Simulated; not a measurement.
P:
```cif
data_P8
_chemical_formula_sum 'P8'
_space_group_name_H-M_alt 'Cmce'
_space_group_IT_number 64
_space_group_name_Hall '-C 2ac 2'
_cell_length_a 3.32304
_cell_length_b 10.19835
_cell_length_c 4.16017
_cell_angle_alpha 90.000
_cell_angle_beta 90.000
_cell_angle_gamma 90.000
loop_
_atom_site_label
_atom_site_type_symbol
_atom_site_symmetry_multiplicity
_atom_site_Wyckoff_symbol
_atom_site_fract_x
_atom_site_fract_y
_atom_site_fract_z
_atom_site_occupancy
P1 P 8 f 0.00000 0.39361 0.42830 1
```
(The calculation used a cell of 4 atoms; values per cell refer to that cell.)

Relaxed with PBE+D3(BJ).

### Question
Which orbitals make up the states near the Fermi level in DFT-PBE+D3(BJ) with PAW potentials?

### Answer
Within 0.5 eV of the Fermi level: P 3p 79 %, P 3s 14 %, outside the projected shells 7 %. Projections are on Löwdin-orthogonalised atomic valence shells; empty p or d shells of many metals are not among them.

### Question
Tabulate the density of states.

### Answer
States/eV per cell of 4 atoms, in 0.25 eV bins, energy from the Fermi level.

```tsv
E (eV)	total	P 3p	P 3s
-7.85	0.49	0.24	0.24
-7.60	0.46	0.24	0.22
-7.35	0.53	0.33	0.20
-7.10	0.99	0.80	0.19
-6.85	1.10	0.94	0.15
-6.60	1.31	1.15	0.14
-6.35	1.58	1.39	0.17
-6.10	1.59	1.38	0.19
-5.85	2.15	1.86	0.26
-5.60	2.45	2.13	0.28
-5.35	2.41	2.06	0.31
-5.10	2.01	1.69	0.28
-4.85	1.67	1.40	0.25
-4.60	1.69	1.40	0.25
-4.35	1.95	1.69	0.23
-4.10	2.14	1.87	0.22
-3.85	1.99	1.74	0.21
-3.60	2.37	2.08	0.24
-3.35	2.59	2.26	0.27
-3.10	2.07	1.81	0.20
-2.85	2.02	1.75	0.21
-2.60	2.17	1.85	0.25
-2.35	1.98	1.66	0.26
-2.10	2.16	1.76	0.34
-1.85	2.32	1.87	0.38
-1.60	1.99	1.61	0.32
-1.35	1.68	1.37	0.26
-1.10	1.25	1.02	0.19
-0.85	0.76	0.62	0.11
-0.60	0.69	0.56	0.10
-0.35	0.42	0.34	0.06
-0.10	0.10	0.08	0.02
0.15	0.21	0.17	0.03
0.40	0.80	0.62	0.11
0.65	1.14	0.83	0.19
0.90	1.49	1.05	0.23
1.15	1.80	1.25	0.26
1.40	2.36	1.64	0.36
1.65	3.05	2.12	0.42
1.90	2.86	2.04	0.34
2.15	3.26	2.39	0.34
2.40	3.12	2.31	0.28
2.65	2.85	2.08	0.24
2.90	2.74	2.03	0.20
3.15	2.22	1.63	0.17
3.40	2.54	1.81	0.19
3.65	2.73	1.90	0.19
3.90	2.44	1.66	0.17
4.15	2.19	1.48	0.15
4.40	2.12	1.37	0.13
4.65	2.12	1.27	0.12
```

The PBE+D3(BJ) relaxation kept the symmetry of its start. The measured gap is 0.35 eV (temperature not stated; as given in arXiv:1807.05623), which this level misses.

Potentials: the later of the program's two PAW sets.
